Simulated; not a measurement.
# CoS$_{2}$, first-principles data

CoS₂:
```yaml
crystal:
  lattice:
    - [5.39578, 0.00000, 0.00000]
    - [0.00000, 5.39578, 0.00000]
    - [0.00000, 0.00000, 5.39578]
  atoms:
    - { symbol: Co, position: [0.00000, 0.00000, 0.00000] }
    - { symbol: Co, position: [0.50000, 0.00000, 0.50000] }
    - { symbol: Co, position: [0.50000, 0.50000, 0.00000] }
    - { symbol: Co, position: [0.00000, 0.50000, 0.50000] }
    - { symbol: S, position: [0.38242, 0.38242, 0.38242] }
    - { symbol: S, position: [0.11758, 0.61758, 0.88242] }
    - { symbol: S, position: [0.88242, 0.11758, 0.61758] }
    - { symbol: S, position: [0.61758, 0.88242, 0.11758] }
    - { symbol: S, position: [0.61758, 0.61758, 0.61758] }
    - { symbol: S, position: [0.88242, 0.38242, 0.11758] }
    - { symbol: S, position: [0.11758, 0.88242, 0.38242] }
    - { symbol: S, position: [0.38242, 0.11758, 0.88242] }
```
The run is spin-polarised; directions of the spins, atom by atom: ↑ ↑ ↑ ↑ 0 0 0 0 0 0 0 0.

Space group Pa-3 (No. 205); conventional cell a = b = c = 5.3958 Å, α = β = γ = 90.00°.

Method: plane-wave PAW PBEsol. Geometry: relaxed at this level of theory. Other levels are named where they apply.

Cell and energy:

```yaml
volume_per_atom: 13.09 Å³
density: 5.20 g/cm³
Formation energy from the elements (no fitted shifts): -0.52 eV/atom
```

Electronic structure:

```yaml
electronic_character: metallic (no gap)
Density of states at the Fermi level: 0.45 states/eV per atom (mean over ±0.08 eV)
```

Magnetism:

```yaml
magnetic_order: ferromagnetic
net_moment: 0.29 μB per atom
```

Mechanics:

```yaml
Bulk modulus (Birch–Murnaghan fit): 136 GPa
Pressure derivative B′: 4.8
```

Charges:

```yaml
bader_charges: Co +0.58, S -0.29 e
```

Measured values beside these (the calculation is for a static lattice, so differences also hold thermal and zero-point effects unless the basis says static lattice):

| quantity | measured | PBEsol | basis and source |
|---|---|---|---|
| ΔH_f (eV/atom) | -0.53 | -0.52 | room temperature; 298 K; as given in Amanda Wang, Ryan Kingsbury, Matthew McDermott et al., Scientific Reports (2021), doi:10.1038/s41598-021-94550-5 |

The workflow started from an entry of the Crystallography Open Database (COD, 295 K). Its standing as an ambient phase is unchecked. Symmetry was held in the PBEsol relaxation; its stability against distortions is not shown here. Magnetic state: ferromagnetic, chosen from 2 collinear starts compared on coarse meshes (ties went to the first, and starts can fall back to one state), not a proven ground state. No Hubbard U is applied. The compound may be a true metal, but semilocal functionals without U, or a wrong spin order, can also close a gap. The references are the lowest solids computed at this level, not always the standard phases.

Potentials: the later of the program's two PAW sets.
